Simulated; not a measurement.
# AlBH2 (triplet): correlated methods under varied settings at angle Al2–B1–H3 = 88.6°

Aim: run AlBH2 (triplet) at one geometry under a spread of methods and options, and see what each costs and gives.

Method: the settings change from run to run; program: unnamed code, Gaussian basis.

11 further runs of the same task are left out: 6 that didn't finish, 5 set aside as unsound or not needed.

### 1 What is computed

The geometry derives from a PBE0/def2-TZVP stationary point (not a proven minimum). One angle is set to the value named; bond lengths are kept.

4 atoms, charge 0, spin multiplicity 3.

Atoms are counted from 1 here; the program's logs count them from 0.

Bond lengths: B1–Al2 1.909 Å, B1–H3 1.183 Å, Al2–H4 1.571 Å. Angles: Al2–B1–H3 88.6°, B1–Al2–H4 180.0°.

Geometry (Å):

```xyz
4

B    -1.0104    0.0000    0.9442
Al    0.3557    0.0000   -0.3889
H    -0.1637    0.0000    1.7705
H     1.4799    0.0000   -1.4860
```

### 2 CCSD(T) on ROHF/STO-3G

in.yaml

```yaml
crystal:
  periodic: [false, false, false]
  atoms:
    - {symbol: B, position_ang: [-1.010431, 0.000000, 0.944195]}
    - {symbol: Al, position_ang: [0.355693, 0.000000, -0.388949]}
    - {symbol: H, position_ang: [-0.163703, 0.000000, 1.770482]}
    - {symbol: H, position_ang: [1.479887, 0.000000, -1.486004]}
basis:
  gaussian: {orbitals: STO-3G}
magnetization: {spin_polarized: false, initial_magnetization: 2}
correlation: {method: ccsd_t, electrons: outside_noble_gas}
scf: {lower_state_search: off}
output: {forces: true}
```

The run is started by

```
$ dft run in.yaml --threads 1 --pin off --events-out ev --progress --plain --max-ram 2393MiB
```

The log of the run, cut to the lines that bear on the results:

```text
Functional definition: HF
  name "HF"
  cite "Fock, Z. Phys. 61, 126 (1930) doi:10.1007/BF01340294"
  parent pbe
[...]
181 factors; integrals over basis functions are off by at most 7.8e-5 eV
[...]
mean field -7193.03209951 eV, -264.3390540449 hartree, gradient 1.5e-6 eV, S^2 2.000000; 0 other end points of the search recorded, 0 dependent functions left out
6 core orbitals not correlated: weight in the atoms' cores, before any rotation towards them, 0.999 or more for the frozen orbitals, at most 0.000 for the correlated occupied ones
reference -7193.03209951 eV, -264.3390540449 hartree; 5, 3 occupied and 5, 7 virtual orbitals, 181 factors
second order -1.44365679 eV of doubles, -0.03339859 eV of singles
cycle   1  -1.88556437 eV  change   -4.1e-1 eV  update   7.3e-2
[...]
cycle  14  -2.21064636 eV  change   -8.0e-7 eV  update   7.9e-7
perturbative correction -0.04551180 eV, -0.0016725277 hartree
[...]
Total energy: -7195.28825767 eV, -264.4219663279 hartree
Atom 0 at    -1.010431     0.000000     0.944195 Å, force     1.545977     0.000000    -0.927294 eV/Å
Atom 1 at     0.355693     0.000000    -0.388949 Å, force    -0.604167     0.000000    -1.400837 eV/Å
Atom 2 at    -0.163703     0.000000     1.770482 Å, force    -0.491532     0.000000     1.454423 eV/Å
Atom 3 at     1.479887     0.000000    -1.486004 Å, force    -0.450278    -0.000000     0.873709 eV/Å
Dipole moment:     0.385298    -0.000000    -0.399291 e Å
Checks for a lower state left out: starts, cluster_reference, orbital_swaps, neighbouring_geometries, increment
```

Wall time 0.24 s (1 thread of Intel Xeon Platinum 8488C, shared host).

From the report: correlation -2.2562 eV; T1 0.036; largest double amplitude 0.08.

### 3 CCSDTQ/STO-3G

in.yaml, as its differences from that of step 2:

```diff
@@ -9,5 +9,4 @@
   gaussian: {orbitals: STO-3G}
-magnetization: {spin_polarized: false, initial_magnetization: 2}
-correlation: {method: ccsd_t, electrons: outside_noble_gas}
-scf: {lower_state_search: off}
-output: {forces: true}
+magnetization: {spin_polarized: true, initial_magnetization: 2}
+hamiltonian: {xc: {name: r2SCAN}}
+correlation: {method: ccsdtq, electrons: valence, diis_vectors: 1}
```

Same command.

The log of the run, cut to the lines that bear on the results:

```text
Functional definition: r2SCAN
  name "r2SCAN"
  cite "Furness, Kaplan, Ning, Perdew & Sun, J. Phys. Chem. Lett. 11, 8208 (2020) doi:10.1021/acs.jpclett.0c02405"
  cite "Furness, Kaplan, Ning, Perdew & Sun, J. Phys. Chem. Lett. 11, 9248 (2020) doi:10.1021/acs.jpclett.0c03077"
  parent r2scan
[...]
263 factors; integrals over basis functions are off by at most 3.9e-8 eV
[...]
mean field -7210.44362360 eV, -264.9789157529 hartree, gradient 8.3e-6 eV, S^2 2.010408; 0 other end points of the search recorded, 0 dependent functions left out
6 core orbitals not correlated: weight in the atoms' cores, before any rotation towards them, 0.999 or more for the frozen orbitals, at most 0.000 for the correlated occupied ones
reference -7192.74866143 eV, -264.3286378875 hartree; 5, 3 occupied and 5, 7 virtual orbitals, 263 factors
second order -1.71252698 eV of doubles, -0.17139257 eV of singles
cycle   1  -2.17887637 eV  change   -3.0e-1 eV  update   6.5e-2
[...]
cycle  37  -2.49051235 eV  change    3.3e-7 eV  update   8.0e-7
Total energy: -7195.23917379 eV, -264.4201625284 hartree
```

Run time: 9.5 s. Hardware: 1 thread of Intel Xeon Platinum 8488C, shared host.

From the report: ⟨S²⟩ of the determinant 2.010 (pure triplet: 2.00); correlation -2.4905 eV; T1 0.018; largest double amplitude 0.08. The orbitals are Kohn-Sham ones, so correlation energy and T1 don't compare with those on Hartree-Fock orbitals.

### 4 CCSDT(Q)/B on UHF/STO-3G

in.yaml, as its differences from that of step 3:

```diff
@@ -10,3 +10,2 @@
 magnetization: {spin_polarized: true, initial_magnetization: 2}
-hamiltonian: {xc: {name: r2SCAN}}
-correlation: {method: ccsdtq, electrons: valence, diis_vectors: 1}
+correlation: {method: ccsdt_q_b, electrons: valence}
```

Launched as before.

The log of the run, cut to the lines that bear on the results:

```text
Functional definition: HF
  name "HF"
  cite "Fock, Z. Phys. 61, 126 (1930) doi:10.1007/BF01340294"
  parent pbe
[...]
263 factors; integrals over basis functions are off by at most 3.9e-8 eV
[...]
mean field -7193.12567893 eV, -264.3424930250 hartree, gradient 2.0e-6 eV, S^2 2.024022; 0 other end points of the search recorded, 0 dependent functions left out
6 core orbitals not correlated: weight in the atoms' cores, before any rotation towards them, 0.999 or more for the frozen orbitals, at most 0.000 for the correlated occupied ones
reference -7193.12567893 eV, -264.3424930250 hartree; 5, 3 occupied and 5, 7 virtual orbitals, 263 factors
second order -1.40943316 eV of doubles, -0.00000000 eV of singles
cycle   1  -1.79402138 eV  change   -3.8e-1 eV  update   7.3e-2
[...]
cycle  17  -2.18408921 eV  change    1.6e-7 eV  update   5.8e-7
perturbative correction -0.00232571 eV, -0.0000854681 hartree
Total energy: -7195.31209385 eV, -264.4228422912 hartree
```

Run time: 1.2 s. Hardware: 1 thread of Intel Xeon Platinum 8488C, shared host.

From the report: ⟨S²⟩ of the determinant 2.024 (pure triplet: 2.00); correlation -2.1864 eV; T1 0.033; largest double amplitude 0.09.

### 5 MP2 on UHF/cc-pVDZ

in.yaml, as its differences from that of step 4:

```diff
@@ -8,4 +8,5 @@
 basis:
-  gaussian: {orbitals: STO-3G}
+  gaussian: {orbitals: cc-pVDZ}
 magnetization: {spin_polarized: true, initial_magnetization: 2}
-correlation: {method: ccsdt_q_b, electrons: valence}
+correlation: {method: mp2, electrons: outside_noble_gas}
+output: {forces: true}
```

Launched as before.

The log of the run, cut to the lines that bear on the results:

```text
Functional definition: HF
  name "HF"
  cite "Fock, Z. Phys. 61, 126 (1930) doi:10.1007/BF01340294"
  parent pbe
[...]
401 factors; integrals over basis functions are off by at most 8.2e-4 eV
[...]
mean field -7282.24500945 eV, -267.6175680142 hartree, gradient 3.0e-6 eV, S^2 2.024392; 0 other end points of the search recorded, 0 dependent functions left out
6 core orbitals not correlated: weight in the atoms' cores, before any rotation towards them, 1.000 or more for the frozen orbitals, at most 0.000 for the correlated occupied ones
reference -7282.24500945 eV, -267.6175680142 hartree; 5, 3 occupied and 31, 33 virtual orbitals, 401 factors
second order -3.19616779 eV of doubles, -0.00000000 eV of singles
[...]
Total energy: -7285.44117724 eV, -267.7350250140 hartree
Atom 0 at    -1.010431     0.000000     0.944195 Å, force    -0.773428     0.000000    -0.184382 eV/Å
Atom 1 at     0.355693     0.000000    -0.388949 Å, force     0.079460    -0.000000    -1.469811 eV/Å
Atom 2 at    -0.163703     0.000000     1.770482 Å, force     0.371175    -0.000000     1.639830 eV/Å
Atom 3 at     1.479887     0.000000    -1.486004 Å, force     0.322793     0.000000     0.014363 eV/Å
Dipole moment:     0.465169     0.000000    -0.284749 e Å
```

Wall time 0.42 s (1 thread of Intel Xeon Platinum 8488C, shared host).

From the report: ⟨S²⟩ of the determinant 2.024 (pure triplet: 2.00).

### 6 BCCD on ROHF/6-31++G**

in.yaml, as its differences from that of step 5:

```diff
@@ -8,5 +8,4 @@
 basis:
-  gaussian: {orbitals: cc-pVDZ}
-magnetization: {spin_polarized: true, initial_magnetization: 2}
-correlation: {method: mp2, electrons: outside_noble_gas}
-output: {forces: true}
+  gaussian: {orbitals: "6-31++G**"}
+magnetization: {spin_polarized: false, initial_magnetization: 2}
+correlation: {method: bccd, electrons: outside_noble_gas}
```

Same command.

The log of the run, cut to the lines that bear on the results:

```text
Functional definition: HF
  name "HF"
  cite "Fock, Z. Phys. 61, 126 (1930) doi:10.1007/BF01340294"
  parent pbe
[...]
460 factors; integrals over basis functions are off by at most 9.4e-4 eV
[...]
mean field -7281.72194097 eV, -267.5983456024 hartree, gradient 1.6e-6 eV, S^2 2.000000; 2 other end points of the search recorded, 0 dependent functions left out
determinant -7281.72194097 eV, -267.5983456024 hartree, with singles and doubles -7285.75426080 eV, -267.7465306226 hartree
determinant -7279.61910130 eV, -267.5210676697 hartree, with singles and doubles -7283.32033912 eV, -267.6570856507 hartree
determinant -7278.28845121 eV, -267.4721671810 hartree, with singles and doubles -7282.83827640 eV, -267.6393701725 hartree
6 core orbitals not correlated: weight in the atoms' cores, before any rotation towards them, 1.000 or more for the frozen orbitals, at most 0.000 for the correlated occupied ones
reference -7281.72194097 eV, -267.5983456024 hartree; 5, 3 occupied and 43, 45 virtual orbitals, 460 factors
second order -3.22377533 eV of doubles, -0.05562307 eV of singles
cycle   1  -4.00238528 eV  change   -1.5e-1 eV  update   1.9e-2
[...]
cycle  11  -4.00916980 eV  change   -1.9e-6 eV  update   8.5e-6
Total energy: -7285.73111078 eV, -267.7456798752 hartree
```

Run time: 1.8 s. Hardware: 1 thread of Intel Xeon Platinum 8488C, shared host.

From the report: correlation -4.0092 eV; largest double amplitude 0.03.

### 7 MP2 on ROHF/def2-mTZVP

in.yaml, as its differences from that of step 6:

```diff
@@ -8,4 +8,5 @@
 basis:
-  gaussian: {orbitals: "6-31++G**"}
+  gaussian: {orbitals: def2-mTZVP, point_charges: [{charge: -1.00, position_ang: [5.176, 0.231, -0.271]}]}
 magnetization: {spin_polarized: false, initial_magnetization: 2}
-correlation: {method: bccd, electrons: outside_noble_gas}
+correlation: {method: mp2, electrons: all}
+output: {forces: true}
```

The command is unchanged.

The log of the run, cut to the lines that bear on the results:

```text
Functional definition: HF
  name "HF"
  cite "Fock, Z. Phys. 61, 126 (1930) doi:10.1007/BF01340294"
  parent pbe
[...]
439 factors; integrals over basis functions are off by at most 9.3e-4 eV
[...]
mean field -7282.47012388 eV, -267.6258408169 hartree, gradient 5.4e-6 eV, S^2 2.000000; 0 other end points of the search recorded, 0 dependent functions left out
[...]
reference -7282.47012388 eV, -267.6258408169 hartree; 11, 9 occupied and 36, 38 virtual orbitals, 439 factors
second order -5.17531920 eV of doubles, -0.04905825 eV of singles
[...]
Total energy: -7287.69450132 eV, -267.8178331468 hartree
Atom 0 at    -1.010431     0.000000     0.944195 Å, force    -0.073902    -0.009190    -0.047470 eV/Å
Atom 1 at     0.355693     0.000000    -0.388949 Å, force     0.261220     0.021653    -1.197932 eV/Å
Atom 2 at    -0.163703     0.000000     1.770482 Å, force    -0.127498     0.003728     1.235086 eV/Å
Atom 3 at     1.479887     0.000000    -1.486004 Å, force     0.081591    -0.009403    -0.012687 eV/Å
Dipole moment:     0.770127     0.008980    -0.421627 e Å
```

Run time: 0.6 s. Hardware: 1 thread of Intel Xeon Platinum 8488C, shared host.

### 8 CCSDT(Q)/B on ROHF/cc-pVDZ

in.yaml, as its differences from that of step 7:

```diff
@@ -8,5 +8,4 @@
 basis:
-  gaussian: {orbitals: def2-mTZVP, point_charges: [{charge: -1.00, position_ang: [5.176, 0.231, -0.271]}]}
+  gaussian: {orbitals: cc-pVDZ, point_charges: [{charge: -0.50, position_ang: [4.129, 0.286, 0.590]}]}
 magnetization: {spin_polarized: false, initial_magnetization: 2}
-correlation: {method: mp2, electrons: all}
-output: {forces: true}
+correlation: {method: ccsdt_q_b, electrons: outside_noble_gas, diis_vectors: 2}
```

Launched as before.

The log of the run, cut to the lines that bear on the results:

```text
Functional definition: HF
  name "HF"
  cite "Fock, Z. Phys. 61, 126 (1930) doi:10.1007/BF01340294"
  parent pbe
[...]
779 factors; integrals over basis functions are off by at most 1.7e-7 eV
[...]
mean field -7282.37653352 eV, -267.6224014346 hartree, gradient 2.3e-6 eV, S^2 2.000000; 1 other end points of the search recorded, 0 dependent functions left out
determinant -7282.37653352 eV, -267.6224014346 hartree, with singles and doubles -7286.47909580 eV, -267.7731678179 hartree
determinant -7279.75093762 eV, -267.5259125653 hartree, with singles and doubles -7283.62538612 eV, -267.6682959212 hartree
6 core orbitals not correlated: weight in the atoms' cores, before any rotation towards them, 1.000 or more for the frozen orbitals, at most 0.000 for the correlated occupied ones
reference -7282.37653352 eV, -267.6224014346 hartree; 5, 3 occupied and 31, 33 virtual orbitals, 779 factors
second order -3.23937230 eV of doubles, -0.05717550 eV of singles
cycle   1  -3.86236688 eV  change   -5.6e-1 eV  update   7.4e-2
[...]
cycle  30  -4.26910755 eV  change   -1.4e-7 eV  update   7.8e-7
perturbative correction -0.00742597 eV, -0.0002728994 hartree
Total energy: -7286.65306704 eV, -267.7795611429 hartree
```

It took 14 s on 1 thread of Intel Xeon Platinum 8488C, shared host; peak memory 0.26 GiB.

From the report: correlation -4.2765 eV; T1 0.032; largest double amplitude 0.06.

### 9 CCSD(T) on ROHF/cc-pVDZ

in.yaml, as its differences from that of step 8:

```diff
@@ -8,4 +8,5 @@
 basis:
-  gaussian: {orbitals: cc-pVDZ, point_charges: [{charge: -0.50, position_ang: [4.129, 0.286, 0.590]}]}
+  gaussian: {orbitals: cc-pVDZ}
 magnetization: {spin_polarized: false, initial_magnetization: 2}
-correlation: {method: ccsdt_q_b, electrons: outside_noble_gas, diis_vectors: 2}
+correlation: {method: ccsd_t, electrons: outside_noble_gas}
+accuracy: high
```

Launched as before.

The log of the run, cut to the lines that bear on the results:

```text
Functional definition: HF
  name "HF"
  cite "Fock, Z. Phys. 61, 126 (1930) doi:10.1007/BF01340294"
  parent pbe
[...]
874 factors; integrals over basis functions are off by at most 3.0e-9 eV
[...]
mean field -7282.12413239 eV, -267.6131258643 hartree, gradient 2.8e-8 eV, S^2 2.000000; 2 other end points of the search recorded, 0 dependent functions left out
determinant -7282.12413239 eV, -267.6131258643 hartree, with singles and doubles -7286.25438884 eV, -267.7649099893 hartree
determinant -7279.97286372 eV, -267.5340681989 hartree, with singles and doubles -7283.79365504 eV, -267.6744796901 hartree
determinant -7278.78569926 eV, -267.4904407098 hartree, with singles and doubles -7283.39444735 eV, -267.6598090779 hartree
6 core orbitals not correlated: weight in the atoms' cores, before any rotation towards them, 1.000 or more for the frozen orbitals, at most 0.000 for the correlated occupied ones
reference -7282.12413239 eV, -267.6131258643 hartree; 5, 3 occupied and 31, 33 virtual orbitals, 874 factors
second order -3.25767379 eV of doubles, -0.05935095 eV of singles
cycle   1  -4.13071616 eV  change   -4.6e-4 eV  update   1.6e-3
[...]
cycle  23  -4.13162101 eV  change   1.4e-10 eV  update  5.1e-10
perturbative correction -0.13531052 eV, -0.0049725699 hartree
Total energy: -7286.39106392 eV, -267.7699327059 hartree
```

It took 2.4 s on 1 thread of Intel Xeon Platinum 8488C, shared host.

From the report: correlation -4.2669 eV; T1 0.032; largest double amplitude 0.05.

### 10 BCCD on ROHF/def2-SVPD

in.yaml, as its differences from that of step 9:

```diff
@@ -8,5 +8,5 @@
 basis:
-  gaussian: {orbitals: cc-pVDZ}
+  gaussian: {orbitals: def2-SVPD}
 magnetization: {spin_polarized: false, initial_magnetization: 2}
-correlation: {method: ccsd_t, electrons: outside_noble_gas}
-accuracy: high
+correlation: {method: bccd, electrons: outside_noble_gas}
+scf: {lower_state_search: off}
```

The command is unchanged.

The log of the run, cut to the lines that bear on the results:

```text
Functional definition: HF
  name "HF"
  cite "Fock, Z. Phys. 61, 126 (1930) doi:10.1007/BF01340294"
  parent pbe
[...]
571 factors; integrals over basis functions are off by at most 9.2e-4 eV
[...]
mean field -7279.46553175 eV, -267.5154240929 hartree, gradient 1.6e-6 eV, S^2 2.000000; 0 other end points of the search recorded, 0 dependent functions left out
6 core orbitals not correlated: weight in the atoms' cores, before any rotation towards them, 1.000 or more for the frozen orbitals, at most 0.000 for the correlated occupied ones
reference -7279.46553175 eV, -267.5154240929 hartree; 5, 3 occupied and 49, 51 virtual orbitals, 571 factors
second order -3.41270753 eV of doubles, -0.05842543 eV of singles
cycle   1  -4.05341535 eV  change   -5.8e-1 eV  update   6.8e-2
[...]
cycle  14  -4.26925462 eV  change    6.3e-6 eV  update   4.0e-6
Total energy: -7283.73478637 eV, -267.6723163064 hartree
Checks for a lower state left out: stability, starts, cluster_reference, orbital_swaps, neighbouring_geometries, increment
```

Wall time 1.6 s (1 thread of Intel Xeon Platinum 8488C, shared host).

From the report: correlation -4.2693 eV; largest double amplitude 0.03.

### 11 The runs in one table

Where basis and cores are those of an earlier UCCSDT(Q)/cc-pVDZ run (-7286.4357 eV), and the state is the same kind, the miss against it is given.

| level | correlated | functions | energy (eV) | from UCCSDT(Q) (meV) | time |
| --- | --- | --- | --- | --- | --- |
| CCSD(T) on ROHF/STO-3G | outside noble gas | 16 | -7195.2883 |  | 0.24 s |
| CCSDTQ/STO-3G (on r2SCAN orbitals) | valence | 16 | -7195.2392 |  | 9.5 s |
| CCSDT(Q)/B on UHF/STO-3G | valence | 16 | -7195.3121 |  | 1.2 s |
| MP2 on UHF/cc-pVDZ | outside noble gas | 42 | -7285.4412 | 994.5 | 0.42 s |
| BCCD on ROHF/6-31++G** | outside noble gas | 54 | -7285.7311 |  | 1.8 s |
| MP2 on ROHF/def2-mTZVP (beside a point charge) | all | 47 | -7287.6945 |  | 0.6 s |
| CCSDT(Q)/B on ROHF/cc-pVDZ (beside a point charge) | outside noble gas | 42 | -7286.6531 |  | 14 s |
| CCSD(T) on ROHF/cc-pVDZ | outside noble gas | 42 | -7286.3911 | 44.6 | 2.4 s |
| BCCD on ROHF/def2-SVPD | outside noble gas | 60 | -7283.7348 |  | 1.6 s |

### 12 What came out

| quantity | value |
| --- | --- |
| runs | 9 |
| quickest | CCSD(T) on ROHF/STO-3G, 0.24 s |
| slowest | CCSDT(Q)/B on ROHF/cc-pVDZ (beside a point charge), 14 s |

Total energies in different bases, with other cores or another treatment of relativity can't be set against each other. CCSDT(Q)/B on ROHF/cc-pVDZ (beside a point charge) took 56 times as long as CCSD(T) on ROHF/STO-3G; the jobs differ in more than the method. Among the correlated runs with a miss given, it spans +45 to +995 meV.
